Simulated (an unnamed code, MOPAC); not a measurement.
Molecule: methanethiol, CH$_{4}$S, charge 0, multiplicity 1. SMILES: CS
Geometry: optimised at B3LYP-D3(BJ)/def2-TZVP (unnamed code).

PM6 beside other levels, property by property. Conventions: non-relativistic; each state is the SCF solution reached for its charge and spin; dispersion terms only where a functional's name holds one; open shells spin-unrestricted; 6-31G* and kin with 6d, 5d where marked; no spin-orbit coupling; frozen cores in correlated levels. Basis-set limits of correlation are two-point, X^-3; Hartree-Fock from the larger set. The bracket is a focal-point correction in the basis named. Ab initio and DFT rows: single points at B3LYP-D3(BJ) geometries (unnamed code), with unscaled harmonic terms from B3LYP/6-31G* at its own minima, enthalpies of formation by atomisation with measured atoms. Semi-empirical rows: MOPAC heats of formation at their own minima for 298 K, the proton's as measured; differences of heats of formation at the shared geometry for vertical values; dipoles at the shared geometry. Sets without +, aug- or the D of def2-TZVPD hold no diffuse functions, which anions need.

Measured values: Active Thermochemical Tables 1.112 (ions: stationary electron), as tabulated in the package chemicals; G2/97 table in ASE (Curtiss et al.); CCCBDB table in ASE; G2/97 table in ASE (Curtiss et al.); NIST CCCBDB, as tabulated in the package chemicals; they hold spin-orbit and core effects, anharmonicity. Coupled cluster (unnamed code) is a level with limits of its own, used here on species with T1 under 0.025 (0.045 for open shells) and stable references: (a) RI-MP2/CBS(aug-cc-pV(T+d)Z,aug-cc-pV(Q+d)Z)+[CCSD(T)-MP2]/aug-cc-pV(T+d)Z; (b) RI-MP2/CBS(cc-pV(T+d)Z,cc-pV(Q+d)Z)+[CCSD(T)-MP2]/cc-pV(T+d)Z.

| property | PM6 (MOPAC) | PM3 (MOPAC) | PBE/6-31G* (unnamed code) | B3LYP/STO-3G (unnamed code) | to compare with |
|---|---|---|---|---|---|
| vertical ionisation energy to the doublet (eV) | 8.73 | 9.06 | 9.26 | 7.15 | 9.44 measured |
| C-S bond dissociation enthalpy at 298 K, to [CH3] (CH3) + [SH] (HS) (kcal/mol) | 63.5 | 71.1 | 77.1 | 93.9 | 74.7 measured |
| proton affinity at S (heteroatom site), enthalpy at 298 K, to C[SH2+] (kcal/mol) | 199.5 | 193.1 | 183.9 | 230.8 | 185.5 coupled cluster (b) |
| H-S bond dissociation enthalpy at 298 K, to C[S] (CH3S) + H atom (kcal/mol) | 82.2 | 84.7 | 81.2 | 102.9 | 87.4 measured |
| deprotonation enthalpy (C-H bond) at 298 K, to [CH2-]S + H+ (kcal/mol) | 379.4 | 382.1 | 406.6 | 523.0 | 394.3 coupled cluster (a) |
| size of the dipole moment (D) | 1.70 | 1.99 | 1.78 | 0.93 | 1.52 measured |
| deprotonation enthalpy (H-S bond) at 298 K, to C[S-] + H+ (kcal/mol) | 344.2 | 349.1 | 363.0 | 491.0 | 357.3 coupled cluster (a) |
| enthalpy of formation at 298 K (kcal/mol) | -3.4 | -5.5 | -7.1 | -103.3 | -5.5 measured |

As the rows show:
- vertical ionisation energy to the doublet: PM6 lies 0.71 eV below the measured value.
- C-S bond dissociation enthalpy at 298 K, to [CH3] (CH3) + [SH] (HS): PM6 lies 11.2 kcal/mol below the measured value.
- proton affinity at S (heteroatom site), enthalpy at 298 K, to C[SH2+]: PM6 lies 14.0 kcal/mol above coupled cluster.
- H-S bond dissociation enthalpy at 298 K, to C[S] (CH3S) + H atom: PM6 lies 5.2 kcal/mol below the measured value.
- deprotonation enthalpy (C-H bond) at 298 K, to [CH2-]S + H+: PM6 lies 14.9 kcal/mol below coupled cluster.
- size of the dipole moment: PM6 lies 0.18 D above the measured value.
- deprotonation enthalpy (H-S bond) at 298 K, to C[S-] + H+: PM6 lies 13.1 kcal/mol below coupled cluster.
- enthalpy of formation at 298 K: PM6 lies 2.1 kcal/mol above the measured value.

The properties are those with a value to compare with, at most eight drawn at random. No case is left out for the size of its miss. Left out are saddle points of the reference geometry, anions that the best level run finds unbound, excited spin states, species near biochemistry, cases with under five habitual levels, runs that failed or whose electronic state is in doubt, and table entries that another table contradicts.
